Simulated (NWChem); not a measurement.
# H2S (hydrogen sulfide) at B97-2/jun-cc-pV(T+d)Z

What is the vertical singlet–triplet gap of H2S (hydrogen sulfide) at B97-2/jun-cc-pV(T+d)Z? 

The calculation is run with NWChem 7.3.0.

**What was measured.**

From NIST CCCBDB, for the gas: dipole moment 0.97 D.

The runs below are set against these values where they give the same quantity.

## Step 1: The molecule

The species is H2S (3 atoms), meant as a singlet with charge 0. SMILES: `S`. The shape is that of a PBE0-D4/def2-TZVP optimisation.

Bond lengths: S1–H2 1.341 Å, S1–H3 1.341 Å. Angles: H2–S1–H3 92.3°.

## Step 2: A single-point energy at B97-2/jun-cc-pV(T+d)Z

Input file run.sdf:

```

     RDKit          3D

  3  2  0  0  0  0  0  0  0  0999 V2000
    0.4955   -0.2806    0.2439 S   0  0  0  0  0  0  0  0  0  0  0  0
    0.0979    0.9977    0.1624 H   0  0  0  0  0  0  0  0  0  0  0  0
   -0.5934   -0.7171   -0.4063 H   0  0  0  0  0  0  0  0  0  0  0  0
  2  1  1  0
  3  1  1  0
M  END
$$$$
```

Input file run.py:

```python
from ase.io import read
from ase.calculators.nwchem import NWChem

system = read('run.sdf')

calc = NWChem(
    label='run',
    theory='dft',
    memory='2200 mb',
    basis='"jun-cc-pV(T+d)Z"',
    basispar='spherical',
    dft={'xc': 'becke97-2', 'mult': '1', 'grid': 'fine', 'convergence': 'energy 1e-07', 'mulliken': None},
    task='energy',
)
system.calc = calc

e = system.get_potential_energy()
print(f"E = {e:.6f} eV")
print("dipole (e A):", system.get_dipole_moment().round(4))
```

Started as:

```bash
$ export ASE_NWCHEM_COMMAND="nwchem PREFIX.nwi > PREFIX.nwo"
$ python run.py
```

Output:

```text
E = -10869.371414 eV
dipole (e A): [-0.1691  0.0958 -0.0832]
```

The calculator wrote run.nwi:

```
title "run"

permanent_dir run

scratch_dir run

start run

geometry units angstrom nocenter noautosym noautoz
  S  4.9550000000000000e-01 -2.8060000000000002e-01 2.4390000000000001e-01
  H  9.7900000000000001e-02 9.9770000000000003e-01 1.6239999999999999e-01
  H  -5.9340000000000004e-01 -7.1709999999999996e-01 -4.0629999999999999e-01
end

memory 2200 mb

basis spherical noprint
   * library "jun-cc-pV(T+d)Z"
end

dft
  xc becke97-2
  mult 1
  grid fine
  convergence energy 1e-07
  mulliken
end

task dft energy
```

run.nwo (excerpt; [...] marks lines left out):

```text
[...]
      One electron energy =     -576.870043710192
[... 1 line left out ...]
    Exchange-Corr. energy =      -26.440734949582
[... 6 lines left out ...]
                       DFT Final Molecular Orbital Analysis
[... 544 lines left out ...]
    Atom       Charge   Shell Charges
[...]
```

Wall time 8.4 s (1 thread of Intel Xeon 6975P-C (Granite Rapids), shared host); peak memory 0.11 GiB.

## Step 3: The triplet, same level

Input file mymol.nw:

```
start mymol
memory stack 880 mb heap 220 mb global 1100 mb
charge 0
geometry units angstrom noautosym nocenter noautoz
  S      0.495500    -0.280600     0.243900
  H      0.097900     0.997700     0.162400
  H     -0.593400    -0.717100    -0.406300
end
basis spherical
  * library "jun-cc-pV(T+d)Z"
end
dft
  xc becke97-2
  mult 3
  grid fine
  convergence energy 1e-07
  maxiter 150
  mulliken
  print low
end
task dft energy
```

Started as:

```bash
$ nwchem mymol.nw > mymol.out
```

Output:

```text
[...]
 d= 0,ls=0.0,diis     1   -399.1653253478 -4.12D+02  5.44D-02  8.49D-02     1.8
[...]
 d= 0,ls=0.5,diis    29   -399.2163216867 -7.49D-08  9.92D-06  1.20D-07    34.7
[...]
         Total DFT energy =     -399.216321783616
      One electron energy =     -575.116028062049
           Coulomb energy =      189.360740581599
    Exchange-Corr. energy =      -26.360114716388
 Nuclear repulsion energy =       12.899080413221
[...]
      Total Density - Mulliken Population Analysis
     ---------------------------------------------
    Atom       Charge   Shell Charges
 -----------   ------   -------------------------------------------------------
    1 S   16    16.05   2.00  1.86  1.22  0.24  0.35  0.50  5.81  2.23  0.84  0.79  0.02  0.00  0.05  0.06  0.08  0.00
    2 H    1     0.97   0.24  0.48  0.21  0.01  0.03  0.00
    3 H    1     0.98   0.24  0.48  0.22  0.01  0.03  0.00
[...]
      <S2> =      2.0036 (Exact =     2.0000)
[...]
```

It took 37 s on 1 thread of Intel Xeon 6975P-C (Granite Rapids), shared host; peak memory 0.11 GiB.

## Step 4: Outcome

At B97-2/jun-cc-pV(T+d)Z:

| quantity | value |
| --- | --- |
| singlet: total energy | -399.44204 Eh |
| singlet: dipole moment | 1.02 D |
| singlet: HOMO energy | -7.31 eV |
| singlet: LUMO energy | 0.26 eV |
| singlet: HOMO–LUMO gap | 7.57 eV |
| triplet: total energy | -399.21632 Eh |
| triplet: ⟨S²⟩ | 2.004 |
| vertical energy of the triplet above the singlet | 6.142 eV |

At this shape the triplet lies 6.14 eV (142 kcal/mol) above the singlet. Mulliken charges (singlet) run from -0.21 on S1 to +0.11 on H2. At B97-2/jun-cc-pV(T+d)Z: The measured dipole moment is 0.97 D (NIST CCCBDB); the computed value is 0.05 D (5 %) too high.
